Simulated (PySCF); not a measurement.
# trans-1,2-difluoroethene (C2H2F2): NMR shifts at several levels of theory

Aim: compute the NMR shifts of trans-1,2-difluoroethene (C2H2F2) (`F/C=C/F`) at several levels, and see how far they spread and what each costs.

Programs: PySCF 2.14.0, with density-fitted response routines of our own. Each step states its level of theory. These are calculated values for one molecule in the gas phase, unless marked as measured. Atoms count from 0, in the outputs and in this text.

**The experiment to reproduce.**

G. Saielli, R. Bini, A. Bagno, Computational 19F NMR. 2. Organic compounds, RSC Adv. 2014, ESI (exp. from Berger-Braun-Kalinowski 1994 and Everett 1995) reports: 19F shift of F0, F3 against CFCl3 (phase not stated) -186.3 ppm.

The runs below are set against these values where they give the same quantity.

## (1) Starting geometry

6 atoms, charge 0, multiplicity 1; geometry from: MMFF94s.

Bonds of the start (Å): F0–C1 1.34, C1–C2 1.33, C2–F3 1.34, C1–H4 1.08, C2–H5 1.08.

## (2) Geometry optimisation at PBE0-D3(BJ)/def2-SVP

Job settings and geometry (Å):

```
{"job": {"xc": "PBE0", "basis": "def2-SVP", "d3": "d3bj", "grid": 1, "kind": "geom"}, "charge": 0, "multiplicity": 1}
F      1.646242    -0.689597     0.017104
C      0.633587     0.194971    -0.010983
C     -0.633587    -0.194971     0.010980
F     -1.646243     0.689597    -0.017096
H      0.989962     1.212907    -0.051810
H     -0.989962    -1.212907     0.051805
```

On the command line:

```console
> OMP_NUM_THREADS=1 python probes_run.py task.json out
```

This one command runs all jobs of the session in turn.

Log:

```text
step   0  E = -276.55646243  max force = 0.013975
step   1  E = -276.55635751  max force = 0.011451
step   2  E = -276.55665638  max force = 0.009002
step   3  E = -276.55774389  max force = 0.002779
step   4  E = -276.55779688  max force = 0.000597
step   5  E = -276.55779916  max force = 0.000183
optimisation converged
```

Wall time 4.9 s (1 thread, shared host).

The steps of the relaxation: (the energy doesn't fall at every step)

| step | energy from step 0 (eV) | largest force component (eV/Å) |
| --- | --- | --- |
| 0 | 0.0000 | 0.7186 |
| 1 | 0.0029 | 0.5888 |
| 2 | -0.0053 | 0.4629 |
| 3 | -0.0349 | 0.1429 |
| 4 | -0.0363 | 0.0307 |
| 5 | -0.0364 | 0.0094 |

Distances of close pairs at the start and the end, largest changes first:

| bond | before (Å) | after (Å) | change (Å) |
| --- | --- | --- | --- |
| C2–F3 | 1.345 | 1.328 | -0.017 |
| F0–C1 | 1.345 | 1.328 | -0.017 |
| C2–H5 | 1.079 | 1.093 | +0.014 |
| C1–H4 | 1.079 | 1.093 | +0.014 |
| C1–C2 | 1.326 | 1.329 | +0.003 |

The end geometry stands in the next job.

| at the end point | value |
| --- | --- |
| point group (found at 0.08 Å tolerance) | C2h |
| rotational constants (GHz, main isotopes) | 58.085, 4.041, 3.778 |
| dipole moment (D) | 0.00 |

## (3) NMR shieldings: WP04/pcSseg-2

Job settings and geometry (Å):

```
{"job": {"kind": "nmr", "xc": "WP04", "basis": "pcSseg-2", "pop": false}, "charge": 0, "multiplicity": 1}
F      0.830206    -0.601629    -1.435419
C      0.423671     0.210664    -0.466537
C     -0.423676    -0.210666     0.466536
F     -0.830197     0.601633     1.435417
H      0.835043     1.222726    -0.505517
H     -0.835049    -1.222727     0.505520
```

With the program's defaults for keys left out, this is: GIAO WP04/pcSseg-2 NMR shielding, non-relativistic, gas phase.

Log:

```text
coarse grid: 5584 points
cycle   1  E = -282.3068404462  dE =  4.994e-01  |g| = 9.248e-01  |ddm| = 1.660e+00
cycle   2  E = -282.1028054976  dE =  2.040e-01  |g| = 1.493e+00  |ddm| = 1.023e+00
cycle   3  E = -282.4174165159  dE = -3.146e-01  |g| = 1.407e-01  |ddm| = 7.164e-01
cycle   4  E = -282.4213215394  dE = -3.905e-03  |g| = 3.220e-02  |ddm| = 9.722e-02
cycle   5  E = -282.4215670173  dE = -2.455e-04  |g| = 5.105e-03  |ddm| = 2.572e-02
cycle   6  E = -282.4215704407  dE = -3.423e-06  |g| = 6.150e-04  |ddm| = 2.316e-03
final grid: 56368 points
cycle   7  E = -282.4183582431  dE = -8.300e-05  |g| = 6.473e-03  |ddm| = 2.616e-02
cycle   8  E = -282.4183476262  dE =  1.062e-05  |g| = 1.054e-02  |ddm| = 7.228e-03
cycle   9  E = -282.4183656898  dE = -1.806e-05  |g| = 7.702e-04  |ddm| = 4.357e-03
cycle  10  E = -282.4183657880  dE = -9.819e-08  |g| = 2.337e-04  |ddm| = 6.473e-04
cycle  11  E = -282.4183657990  dE = -1.097e-08  |g| = 2.455e-05  |ddm| = 1.558e-04
cycle  12  E = -282.4183657991  dE = -7.537e-11  |g| = 2.054e-06  |ddm| = 1.127e-05
converged SCF energy = -282.4183657991

GIAO shielding tensors (ppm)
atom      isotropic    diamagn.    paramagn.     s11        s22        s33       span
  0 F      358.408     469.208    -110.800    300.392    345.158    429.673    129.281
  1 C       13.873     250.264    -236.391    -70.690     39.047     73.263    143.953
  2 C       13.874     250.264    -236.391    -70.689     39.048     73.263    143.952
  3 F      358.409     469.208    -110.799    300.393    345.161    429.673    129.280
  4 H       24.412      29.565      -5.153     22.459     23.339     27.437      4.978
  5 H       24.412      29.565      -5.153     22.459     23.339     27.437      4.978
```

Wall time 5.6 s (1 thread, shared host).

The references, computed at this level on geometries of the same kind, shield at (ppm): 1H TMS 31.61, 13C TMS 172.1, 19F CFCl3 177.3. Their shielding less the atom's gives the shift. The references are single molecules in the gas phase, so shifts against H2O, NH3, PH3, H3PO4 or CFCl3 are not on the usual liquid scales and can be off by tens of ppm. Atoms listed in one row are averaged.

| atoms | environment | σ (ppm) | δ (ppm) | measured |
| --- | --- | --- | --- | --- |
| C1, C2 | alkene CH | 13.9 | 158.2 | – |
| H4, H5 | hydrogen on an alkene CH | 24.41 | 7.20 | – |
| F0, F3 | vinylic fluorine | 358.4 | -181.1 | -186.3 |

Measured values: G. Saielli, R. Bini, A. Bagno, Computational 19F NMR. 2. Organic compounds, RSC Adv. 2014, ESI (exp. from Berger-Braun-Kalinowski 1994 and Everett 1995), against CFCl3.

## (4) Shielding tensors: B97-2/pcSseg-2

The job, as its differences from that of step 3:

```diff
@@ -1,2 +1,2 @@
-{"job": {"kind": "nmr", "xc": "WP04", "basis": "pcSseg-2", "pop": false}, "charge": 0, "multiplicity": 1}
+{"job": {"kind": "nmr", "xc": "B97-2", "basis": "pcSseg-2", "pop": false}, "charge": 0, "multiplicity": 1}
 F      0.830206    -0.601629    -1.435419
```

Level: GIAO B97-2/pcSseg-2 NMR shielding, non-relativistic, gas phase.

Log:

```text
coarse grid: 5584 points
cycle   1  E = -277.0392707476  dE =  5.008e-01  |g| = 5.766e-01  |ddm| = 1.677e+00
cycle   2  E = -276.9836245327  dE =  5.565e-02  |g| = 8.457e-01  |ddm| = 6.212e-01
cycle   3  E = -277.0858407543  dE = -1.022e-01  |g| = 6.659e-02  |ddm| = 3.967e-01
cycle   4  E = -277.0865902053  dE = -7.495e-04  |g| = 1.242e-02  |ddm| = 3.448e-02
cycle   5  E = -277.0866246769  dE = -3.447e-05  |g| = 3.973e-03  |ddm| = 1.122e-02
cycle   6  E = -277.0866277557  dE = -3.079e-06  |g| = 1.685e-04  |ddm| = 2.658e-03
final grid: 56368 points
cycle   7  E = -277.0810388904  dE = -5.646e-05  |g| = 7.704e-03  |ddm| = 2.541e-02
cycle   8  E = -277.0810307713  dE =  8.119e-06  |g| = 1.074e-02  |ddm| = 7.499e-03
cycle   9  E = -277.0810463768  dE = -1.561e-05  |g| = 7.665e-04  |ddm| = 4.416e-03
cycle  10  E = -277.0810464987  dE = -1.219e-07  |g| = 1.235e-04  |ddm| = 5.120e-04
cycle  11  E = -277.0810465020  dE = -3.326e-09  |g| = 8.649e-06  |ddm| = 8.666e-05
cycle  12  E = -277.0810465020  dE = -8.185e-12  |g| = 9.339e-07  |ddm| = 3.788e-06
converged SCF energy = -277.0810465020

GIAO shielding tensors (ppm)
atom      isotropic    diamagn.    paramagn.     s11        s22        s33       span
  0 F      366.917     466.723     -99.806    298.109    357.978    444.664    146.555
  1 C       29.462     250.239    -220.778    -54.108     57.718     84.775    138.883
  2 C       29.462     250.239    -220.777    -54.107     57.719     84.775    138.882
  3 F      366.918     466.723     -99.805    298.110    357.981    444.664    146.555
  4 H       23.933      29.582      -5.649     21.979     22.960     26.860      4.882
  5 H       23.933      29.582      -5.649     21.979     22.960     26.860      4.882
```

It took 5.5 s on 1 thread, shared host.

In short: δ C1 154.0, F0 -189.5, H4 7.43 ppm (means over like atoms).

## (5) NMR shieldings: BHandHLYP/pcSseg-2

The job, as its differences from that of step 4:

```diff
@@ -1,2 +1,2 @@
-{"job": {"kind": "nmr", "xc": "B97-2", "basis": "pcSseg-2", "pop": false}, "charge": 0, "multiplicity": 1}
+{"job": {"kind": "nmr", "xc": "BHandHLYP", "basis": "pcSseg-2", "pop": false}, "charge": 0, "multiplicity": 1}
 F      0.830206    -0.601629    -1.435419
```

Method: GIAO BHandHLYP/pcSseg-2 NMR shielding, non-relativistic, gas phase.

Log:

```text
coarse grid: 5584 points
cycle   1  E = -276.9942498785  dE =  5.522e-01  |g| = 5.753e-01  |ddm| = 1.654e+00
cycle   2  E = -276.9907483925  dE =  3.501e-03  |g| = 6.233e-01  |ddm| = 4.484e-01
cycle   3  E = -277.0464379689  dE = -5.569e-02  |g| = 5.102e-02  |ddm| = 2.532e-01
cycle   4  E = -277.0468193504  dE = -3.814e-04  |g| = 8.023e-03  |ddm| = 2.182e-02
cycle   5  E = -277.0468332767  dE = -1.393e-05  |g| = 2.051e-03  |ddm| = 7.053e-03
cycle   6  E = -277.0468343506  dE = -1.074e-06  |g| = 4.966e-04  |ddm| = 1.803e-03
final grid: 56368 points
cycle   7  E = -277.0452025073  dE = -1.979e-05  |g| = 2.123e-03  |ddm| = 1.316e-02
cycle   8  E = -277.0452024900  dE =  1.725e-08  |g| = 2.208e-03  |ddm| = 1.577e-03
cycle   9  E = -277.0452032045  dE = -7.145e-07  |g| = 1.752e-04  |ddm| = 8.683e-04
cycle  10  E = -277.0452032089  dE = -4.367e-09  |g| = 5.800e-05  |ddm| = 1.080e-04
cycle  11  E = -277.0452032096  dE = -7.444e-10  |g| = 7.300e-06  |ddm| = 4.586e-05
converged SCF energy = -277.0452032096

GIAO shielding tensors (ppm)
atom      isotropic    diamagn.    paramagn.     s11        s22        s33       span
  0 F      385.982     466.730     -80.748    320.877    383.955    453.113    132.236
  1 C       27.034     248.288    -221.255    -66.696     60.074     87.723    154.419
  2 C       27.034     248.288    -221.254    -66.696     60.075     87.723    154.419
  3 F      385.983     466.730     -80.747    320.877    383.958    453.113    132.235
  4 H       23.924      29.456      -5.532     21.803     22.878     27.091      5.288
  5 H       23.924      29.456      -5.532     21.803     22.878     27.091      5.288
```

Wall time 5.4 s (1 thread, shared host).

This run: δ C1 157.2, F0 -184.0, H4 7.53 ppm (means over like atoms).

## (6) Nuclear shieldings: CAM-B3LYP/pcSseg-2

The job, as its differences from that of step 5:

```diff
@@ -1,2 +1,2 @@
-{"job": {"kind": "nmr", "xc": "BHandHLYP", "basis": "pcSseg-2", "pop": false}, "charge": 0, "multiplicity": 1}
+{"job": {"kind": "nmr", "xc": "CAM-B3LYP", "basis": "pcSseg-2", "pop": false}, "charge": 0, "multiplicity": 1}
 F      0.830206    -0.601629    -1.435419
```

Method: GIAO CAM-B3LYP/pcSseg-2 NMR shielding, non-relativistic, gas phase.

Log:

```text
coarse grid: 5584 points
cycle   1  E = -277.0346971328  dE =  5.374e-01  |g| = 5.981e-01  |ddm| = 1.647e+00
cycle   2  E = -277.0119514732  dE =  2.275e-02  |g| = 7.493e-01  |ddm| = 5.222e-01
cycle   3  E = -277.0892675054  dE = -7.732e-02  |g| = 5.293e-02  |ddm| = 2.942e-01
cycle   4  E = -277.0896339680  dE = -3.665e-04  |g| = 6.364e-03  |ddm| = 1.995e-02
cycle   5  E = -277.0896441452  dE = -1.018e-05  |g| = 1.627e-03  |ddm| = 7.030e-03
cycle   6  E = -277.0896447901  dE = -6.448e-07  |g| = 4.834e-04  |ddm| = 1.629e-03
final grid: 56368 points
cycle   7  E = -277.0868334382  dE = -3.540e-05  |g| = 2.978e-03  |ddm| = 1.571e-02
cycle   8  E = -277.0868329357  dE =  5.026e-07  |g| = 3.594e-03  |ddm| = 2.270e-03
cycle   9  E = -277.0868347821  dE = -1.846e-06  |g| = 2.371e-04  |ddm| = 1.351e-03
cycle  10  E = -277.0868347889  dE = -6.767e-09  |g| = 9.500e-05  |ddm| = 1.694e-04
cycle  11  E = -277.0868347909  dE = -1.944e-09  |g| = 8.809e-06  |ddm| = 7.473e-05
cycle  12  E = -277.0868347909  dE = -1.876e-11  |g| = 1.411e-06  |ddm| = 9.537e-06
converged SCF energy = -277.0868347909

GIAO shielding tensors (ppm)
atom      isotropic    diamagn.    paramagn.     s11        s22        s33       span
  0 F      375.307     466.680     -91.372    303.728    373.058    449.136    145.408
  1 C       22.114     248.062    -225.947    -69.496     54.417     81.422    150.918
  2 C       22.115     248.062    -225.947    -69.495     54.418     81.422    150.918
  3 F      375.308     466.680     -91.371    303.728    373.061    449.136    145.407
  4 H       23.738      29.524      -5.786     21.513     22.843     26.858      5.345
  5 H       23.738      29.524      -5.786     21.513     22.843     26.858      5.345
```

It took 7.5 s on 1 thread, shared host.

Key values: δ C1 160.4, F0 -189.3, H4 7.60 ppm (means over like atoms).

## (7) Nuclear shieldings: wB97X-D/pcSseg-2

The job, as its differences from that of step 6:

```diff
@@ -1,2 +1,2 @@
-{"job": {"kind": "nmr", "xc": "CAM-B3LYP", "basis": "pcSseg-2", "pop": false}, "charge": 0, "multiplicity": 1}
+{"job": {"kind": "nmr", "xc": "wB97X-D", "basis": "pcSseg-2", "pop": false}, "charge": 0, "multiplicity": 1}
 F      0.830206    -0.601629    -1.435419
```

With the program's defaults for keys left out, this is: GIAO wB97X-D/pcSseg-2 NMR shielding, non-relativistic, gas phase.

Log:

```text
coarse grid: 5584 points
cycle   1  E = -277.0280930429  dE =  5.433e-01  |g| = 6.104e-01  |ddm| = 1.663e+00
cycle   2  E = -277.0207914026  dE =  7.302e-03  |g| = 6.949e-01  |ddm| = 4.914e-01
cycle   3  E = -277.0869934378  dE = -6.620e-02  |g| = 5.035e-02  |ddm| = 2.589e-01
cycle   4  E = -277.0873383789  dE = -3.449e-04  |g| = 7.895e-03  |ddm| = 2.396e-02
cycle   5  E = -277.0873560538  dE = -1.767e-05  |g| = 1.928e-03  |ddm| = 9.999e-03
cycle   6  E = -277.0873571254  dE = -1.072e-06  |g| = 5.522e-04  |ddm| = 2.123e-03
final grid: 56368 points
cycle   7  E = -277.0869385033  dE = -1.350e-04  |g| = 9.832e-03  |ddm| = 2.976e-02
cycle   8  E = -277.0869355136  dE =  2.990e-06  |g| = 1.115e-02  |ddm| = 7.341e-03
cycle   9  E = -277.0869513370  dE = -1.582e-05  |g| = 4.680e-04  |ddm| = 3.640e-03
cycle  10  E = -277.0869513914  dE = -5.438e-08  |g| = 2.090e-04  |ddm| = 4.413e-04
cycle  11  E = -277.0869514032  dE = -1.174e-08  |g| = 2.942e-05  |ddm| = 1.692e-04
cycle  12  E = -277.0869514038  dE = -6.572e-10  |g| = 4.133e-06  |ddm| = 6.163e-05
converged SCF energy = -277.0869514038

GIAO shielding tensors (ppm)
atom      isotropic    diamagn.    paramagn.     s11        s22        s33       span
  0 F      371.892     465.754     -93.862    301.543    365.013    449.120    147.577
  1 C       26.661     250.077    -223.416    -63.011     58.198     84.796    147.807
  2 C       26.662     250.077    -223.415    -63.010     58.199     84.796    147.807
  3 F      371.893     465.754     -93.861    301.544    365.015    449.120    147.577
  4 H       23.907      29.422      -5.515     21.918     22.913     26.890      4.972
  5 H       23.907      29.422      -5.515     21.918     22.913     26.890      4.972
```

It took 7 s on 1 thread, shared host.

This run: δ C1 157.8, F0 -185.5, H4 7.45 ppm (means over like atoms).

## (8) Shielding tensors: LC-wPBE/pcSseg-2

The job, as its differences from that of step 7:

```diff
@@ -1,2 +1,2 @@
-{"job": {"kind": "nmr", "xc": "wB97X-D", "basis": "pcSseg-2", "pop": false}, "charge": 0, "multiplicity": 1}
+{"job": {"kind": "nmr", "xc": "LC-wPBE", "basis": "pcSseg-2", "pop": false}, "charge": 0, "multiplicity": 1}
 F      0.830206    -0.601629    -1.435419
```

Level: GIAO LC-wPBE/pcSseg-2 NMR shielding, non-relativistic, gas phase.

Log:

```text
coarse grid: 5584 points
cycle   1  E = -276.9408237813  dE =  5.756e-01  |g| = 6.336e-01  |ddm| = 1.637e+00
cycle   2  E = -276.9467426628  dE = -5.919e-03  |g| = 6.729e-01  |ddm| = 4.870e-01
cycle   3  E = -277.0075882536  dE = -6.085e-02  |g| = 5.816e-02  |ddm| = 2.427e-01
cycle   4  E = -277.0080543521  dE = -4.661e-04  |g| = 1.104e-02  |ddm| = 3.037e-02
cycle   5  E = -277.0080902572  dE = -3.591e-05  |g| = 2.676e-03  |ddm| = 1.302e-02
cycle   6  E = -277.0080922462  dE = -1.989e-06  |g| = 5.499e-04  |ddm| = 2.959e-03
final grid: 56368 points
cycle   7  E = -277.0092189287  dE = -1.037e-04  |g| = 9.444e-03  |ddm| = 2.625e-02
cycle   8  E = -277.0092163927  dE =  2.536e-06  |g| = 1.091e-02  |ddm| = 6.392e-03
cycle   9  E = -277.0092318789  dE = -1.549e-05  |g| = 2.503e-04  |ddm| = 3.418e-03
cycle  10  E = -277.0092318966  dE = -1.770e-08  |g| = 6.461e-05  |ddm| = 3.340e-04
cycle  11  E = -277.0092319257  dE = -2.910e-08  |g| = 2.283e-05  |ddm| = 5.634e-05
cycle  12  E = -277.0092319259  dE = -1.567e-10  |g| = 3.486e-06  |ddm| = 2.690e-05
converged SCF energy = -277.0092319259

GIAO shielding tensors (ppm)
atom      isotropic    diamagn.    paramagn.     s11        s22        s33       span
  0 F      378.745     465.713     -86.968    306.562    373.928    455.746    149.184
  1 C       25.757     249.474    -223.718    -69.461     60.260     86.471    155.933
  2 C       25.757     249.474    -223.717    -69.461     60.260     86.472    155.933
  3 F      378.746     465.713     -86.967    306.562    373.931    455.746    149.184
  4 H       23.797      29.573      -5.776     21.793     22.760     26.837      5.044
  5 H       23.797      29.573      -5.776     21.793     22.760     26.837      5.044
```

Run time: 9 s. Hardware: 1 thread, shared host.

This run: δ C1 162.5, F0 -175.1, H4 7.52 ppm (means over like atoms).

## (9) Nuclear shieldings: PBE0/STO-3G

The job, as its differences from that of step 8:

```diff
@@ -1,2 +1,2 @@
-{"job": {"kind": "nmr", "xc": "LC-wPBE", "basis": "pcSseg-2", "pop": false}, "charge": 0, "multiplicity": 1}
+{"job": {"kind": "nmr", "xc": "PBE0", "basis": "STO-3G", "pop": true}, "charge": 0, "multiplicity": 1}
 F      0.830206    -0.601629    -1.435419
```

Level: GIAO PBE0/STO-3G NMR shielding, non-relativistic, gas phase.

Log:

```text
coarse grid: 5584 points
cycle   1  E = -272.9210771600  dE =  5.989e-01  |g| = 4.109e-01  |ddm| = 3.272e+00
cycle   2  E = -272.9014516064  dE =  1.963e-02  |g| = 5.297e-01  |ddm| = 1.273e+00
cycle   3  E = -272.9861255557  dE = -8.467e-02  |g| = 1.132e-02  |ddm| = 6.595e-01
cycle   4  E = -272.9861853552  dE = -5.980e-05  |g| = 2.602e-03  |ddm| = 2.813e-02
cycle   5  E = -272.9861883867  dE = -3.032e-06  |g| = 3.660e-04  |ddm| = 5.234e-03
final grid: 56368 points
cycle   6  E = -272.9568449212  dE = -2.990e-06  |g| = 2.168e-03  |ddm| = 7.390e-03
cycle   7  E = -272.9568448689  dE =  5.222e-08  |g| = 2.248e-03  |ddm| = 5.672e-03
cycle   8  E = -272.9568464518  dE = -1.583e-06  |g| = 5.680e-05  |ddm| = 2.892e-03
cycle   9  E = -272.9568464533  dE = -1.516e-09  |g| = 9.717e-06  |ddm| = 1.211e-04
cycle  10  E = -272.9568464533  dE = -3.251e-11  |g| = 2.140e-06  |ddm| = 1.703e-05
converged SCF energy = -272.9568464533

GIAO shielding tensors (ppm)
atom      isotropic    diamagn.    paramagn.     s11        s22        s33       span
  0 F      358.083     452.506     -94.422    242.666    312.592    518.992    276.326
  1 C      119.905     256.697    -136.792     57.152    132.782    169.781    112.629
  2 C      119.905     256.697    -136.791     57.152    132.783    169.781    112.629
  3 F      358.084     452.506     -94.421    242.668    312.594    518.992    276.324
  4 H       27.113      30.452      -3.339     25.281     26.083     29.976      4.695
  5 H       27.113      30.452      -3.339     25.281     26.083     29.976      4.695
```

Wall time 0.8 s (1 thread, shared host).

This run: δ C1 114.8, F0 -53.7, H4 5.49 ppm (means over like atoms).

## (10) Nuclear shieldings: PBE0/6-31G

The job, as its differences from that of step 9:

```diff
@@ -1,2 +1,2 @@
-{"job": {"kind": "nmr", "xc": "PBE0", "basis": "STO-3G", "pop": true}, "charge": 0, "multiplicity": 1}
+{"job": {"kind": "nmr", "xc": "PBE0", "basis": "6-31G", "pop": true}, "charge": 0, "multiplicity": 1}
 F      0.830206    -0.601629    -1.435419
```

Level: GIAO PBE0/6-31G NMR shielding, non-relativistic, gas phase.

Log:

```text
coarse grid: 5584 points
cycle   1  E = -276.6490714632  dE =  5.777e-01  |g| = 5.274e-01  |ddm| = 2.355e+00
cycle   2  E = -276.5955888640  dE =  5.348e-02  |g| = 7.961e-01  |ddm| = 1.155e+00
cycle   3  E = -276.6992420250  dE = -1.037e-01  |g| = 2.081e-02  |ddm| = 6.730e-01
cycle   4  E = -276.6993328801  dE = -9.086e-05  |g| = 9.951e-03  |ddm| = 3.065e-02
cycle   5  E = -276.6993607028  dE = -2.782e-05  |g| = 5.650e-04  |ddm| = 1.095e-02
cycle   6  E = -276.6993608111  dE = -1.082e-07  |g| = 2.780e-05  |ddm| = 7.961e-04
final grid: 56368 points
cycle   7  E = -276.6944974031  dE = -7.125e-06  |g| = 6.264e-03  |ddm| = 1.144e-02
cycle   8  E = -276.6944903466  dE =  7.056e-06  |g| = 9.128e-03  |ddm| = 1.209e-02
cycle   9  E = -276.6945055096  dE = -1.516e-05  |g| = 4.961e-04  |ddm| = 7.196e-03
cycle  10  E = -276.6945055694  dE = -5.986e-08  |g| = 2.726e-05  |ddm| = 4.755e-04
cycle  11  E = -276.6945055696  dE = -1.335e-10  |g| = 3.046e-06  |ddm| = 3.352e-05
converged SCF energy = -276.6945055696

GIAO shielding tensors (ppm)
atom      isotropic    diamagn.    paramagn.     s11        s22        s33       span
  0 F      361.479     470.673    -109.194    286.701    342.102    455.636    168.935
  1 C       56.200     252.298    -196.099    -22.227     81.735    109.090    131.317
  2 C       56.200     252.298    -196.098    -22.227     81.736    109.091    131.318
  3 F      361.480     470.673    -109.193    286.701    342.104    455.636    168.935
  4 H       25.229      28.445      -3.216     23.764     24.556     27.367      3.603
  5 H       25.229      28.445      -3.216     23.764     24.556     27.367      3.603
```

Run time: 1.4 s. Hardware: 1 thread, shared host.

This run: δ C1 143.3, F0 -184.1, H4 7.38 ppm (means over like atoms).

(Part 1 of 2 ends here.)
